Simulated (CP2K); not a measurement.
**H2S (SMILES S): PM6**

Aim: the vertical ionisation energy of H2S at PM6, from 2 runs. 

Program for the calculation: CP2K 2026.2.

2 further runs of the same task are left out: 2 set aside as unsound or not needed.

**Measured values to compare with.**

NIST CCCBDB quotes, for the gas: vertical ionisation energy 10.5 eV; dipole moment 0.97 D.

The runs below are set against these values where they give the same quantity.

## (1) The structure to begin with

The species is H2S (3 atoms), meant as a singlet with charge 0. As SMILES, `S`. The shape is that of a PBE0-D4/def2-TZVP optimisation.

Bond lengths: S1–H2 1.342 Å, S1–H3 1.341 Å. Angles: H2–S1–H3 92.3°.

## (2) A single-point energy at PM6

File molecule.pdb:

```
HETATM    1 S    MOL A   1       0.496  -0.281   0.244  1.00  0.00           S
HETATM    2 H    MOL A   1       0.098   0.998   0.162  1.00  0.00           H
HETATM    3 H    MOL A   1      -0.593  -0.717  -0.406  1.00  0.00           H
END
```

File job.inp:

```
&GLOBAL
    PROJECT_NAME job
    RUN_TYPE ENERGY
    PRINT_LEVEL MEDIUM
&END GLOBAL
&FORCE_EVAL
    METHOD QS
    &DFT
        CHARGE 0
        MULTIPLICITY 1
        &QS
            METHOD PM6
            EPS_DEFAULT 1.0E-10
            &SE
                &COULOMB
                    CUTOFF [angstrom] 50
                    RC_RANGE [angstrom] 0
                &END COULOMB
                &EXCHANGE
                    CUTOFF [angstrom] 50
                    RC_RANGE [angstrom] 0
                &END EXCHANGE
            &END SE
        &END QS
        &POISSON
            PERIODIC NONE
            POISSON_SOLVER ANALYTIC
        &END POISSON
        &SCF
            SCF_GUESS ATOMIC
            EPS_SCF 1.0E-07
            MAX_SCF 50
            &OT ON
                MINIMIZER CG
                PRECONDITIONER FULL_ALL
            &END OT
            &OUTER_SCF
                EPS_SCF 1.0E-07
                MAX_SCF 10
            &END OUTER_SCF
        &END SCF
        &PRINT
            &MOMENTS
                PERIODIC F
                REFERENCE COM
                MAX_MOMENT 1
            &END MOMENTS
            &MO_CUBES
                NLUMO 1
                NHOMO -1
                WRITE_CUBE F
            &END MO_CUBES
            &HIRSHFELD OFF
            &END HIRSHFELD
        &END PRINT
    &END DFT
    &SUBSYS
        &CELL
            ABC [angstrom] 13.1 13.7 12.7
            PERIODIC NONE
        &END CELL
        &TOPOLOGY
            COORD_FILE_NAME molecule.pdb
            COORD_FILE_FORMAT PDB
            CONN_FILE_FORMAT OFF
            &CENTER_COORDINATES
            &END CENTER_COORDINATES
        &END TOPOLOGY
    &END SUBSYS
&END FORCE_EVAL
```

Command:

```sh
OMP_NUM_THREADS=1 cp2k.psmp -i job.inp -o job.out
```

Standard output, cut to the lines that bear on the results:

```text
CP2K| version string:                                       CP2K version 2026.2
[...]
 GLOBAL| Method name                                                        CP2K
[...]
 GLOBAL| Run type                                                         ENERGY
[...]
                             - Atoms:                                          3
[...]
                             - Spherical basis functions:                     11
[...]
 Number of electrons:                                                          8
[...]
     1 OT CG       0.15E+00    0.0     0.51924141        -6.1445364951 -6.14E+00
[...]
     1 OT CG       0.15E+00    0.0     0.00000004        -7.4123989145 -2.04E-14
  *** SCF run converged in     1 steps ***
  Core-core repulsion energy [eV]:                            107.80013854823031
  Core Hamiltonian energy [eV]:                              -303.87719163121994
  Two-electron integral energy [eV]:                          -11.24915815292679
  Electronic energy [eV]:                                    -309.50177070768336
  Total energy [eV]:                                         -201.70163215945303
  Atomic reference energy [eV]:                               201.63502455350834
  Heat of formation [kcal/mol]:                                -1.53600800455305
[...]
 SE_DIPOLE| Moment [Debye]          1.10696007      -0.62827481       0.54484100
 SE_DIPOLE| Derivative [a.u.]       0.00000000       0.00000000       0.00000000
 *** WARNING in qs_scf_post_se.F:140 :: Printing of MO cube files not ***
 *** implemented for Semi-Empirical method.                           ***
 ENERGY| Total FORCE_EVAL ( QS ) energy [hartree]             -7.412398914465908
[...]
```

Run time: 0.75 s. Hardware: 1 thread of Arm Neoverse V1, shared host.

## (3) The doublet cation

molecule.pdb is that of step 2.

File job.inp:

```
&GLOBAL
  PROJECT_NAME job
  RUN_TYPE ENERGY
  PRINT_LEVEL MEDIUM
&END
&FORCE_EVAL
  METHOD QS
  &DFT
    CHARGE 1
    MULTIPLICITY 2
    UKS T
    &QS
      METHOD PM6
      EPS_DEFAULT 1.0E-10
      &SE
        &COULOMB
          CUTOFF [angstrom] 50
          RC_RANGE [angstrom] 0
        &END
        &EXCHANGE
          CUTOFF [angstrom] 50
          RC_RANGE [angstrom] 0
        &END
      &END
    &END
    ! no periodic images
    &POISSON
      PERIODIC NONE
      POISSON_SOLVER ANALYTIC
    &END
    ! self-consistent field
    &SCF
      SCF_GUESS ATOMIC
      EPS_SCF 1.0E-07
      MAX_SCF 40
      &OT ON
        MINIMIZER CG
        PRECONDITIONER FULL_ALL
      &END
      &OUTER_SCF
        EPS_SCF 1.0E-07
        MAX_SCF 5
      &END
    &END
    &PRINT
      &MOMENTS
        PERIODIC F
        REFERENCE COM
        MAX_MOMENT 1
      &END
      &MO_CUBES
        NLUMO 1
        NHOMO -1
        WRITE_CUBE F
      &END
      &HIRSHFELD OFF
      &END
    &END
  &END
  ! structure
  &SUBSYS
    &CELL
      ABC [angstrom] 13.1 13.7 12.7
      PERIODIC NONE
    &END
    &TOPOLOGY
      COORD_FILE_NAME molecule.pdb
      COORD_FILE_FORMAT PDB
      CONN_FILE_FORMAT OFF
      &CENTER_COORDINATES
      &END
    &END
  &END
&END
```

Command:

```sh
OMP_NUM_THREADS=1 cp2k.psmp -i job.inp > job.out 2>&1
```

Standard output, cut to the lines that bear on the results:

```text
CP2K| version string:                                       CP2K version 2026.2
[...]
 GLOBAL| Method name                                                        CP2K
[...]
 GLOBAL| Run type                                                         ENERGY
[...]
                             - Atoms:                                          3
[...]
                             - Spherical basis functions:                     11
[...]
 Number of electrons:                                                          4
[...]
     1 OT CG       0.15E+00    0.0     0.30792223        -5.9167892342 -5.92E+00
[...]
     9 OT CG       0.11E+01    0.0     0.00000004        -7.0710425754 -5.01E-13
  *** SCF run converged in     9 steps ***
  Core-core repulsion energy [eV]:                            107.80013854823031
  Core Hamiltonian energy [eV]:                              -264.70117999986473
  Two-electron integral energy [eV]:                          -71.02362466792844
  Electronic energy [eV]:                                    -300.21299233382894
  Total energy [eV]:                                         -192.41285378559863
  Atomic reference energy [eV]:                               201.63502455350834
  Heat of formation [kcal/mol]:                               212.66832695699475
[...]
 SE_DIPOLE| Moment [Debye]          0.85216890      -0.48454037       0.41933912
 SE_DIPOLE| Derivative [a.u.]       0.00000000       0.00000000       0.00000000
 *** WARNING in qs_scf_post_se.F:140 :: Printing of MO cube files not ***
 *** implemented for Semi-Empirical method.                           ***
 ENERGY| Total FORCE_EVAL ( QS ) energy [hartree]             -7.071042575412378
[...]
```

Wall time 1.1 s (1 thread of Arm Neoverse V1, shared host).

## (4) Summary of results

At PM6:

| quantity | value |
| --- | --- |
| singlet H2S: total energy | -7.41240 Eh |
| singlet H2S: dipole moment | 1.38 D |
| singlet H2S: heat of formation | -1.5 kcal/mol |
| doublet cation: total energy | -7.07104 Eh |
| doublet cation: heat of formation | 212.7 kcal/mol |
| vertical ionisation energy (to the doublet cation) | 9.289 eV |

What this shows: The vertical ionisation energy comes to 9.29 eV (214 kcal/mol). The measured vertical value is 10.50 eV (NIST CCCBDB): this level is 1.21 eV (12 %) too low. The measured dipole moment is 0.97 D (NIST CCCBDB); the computed value is 0.41 D (43 %) too high.
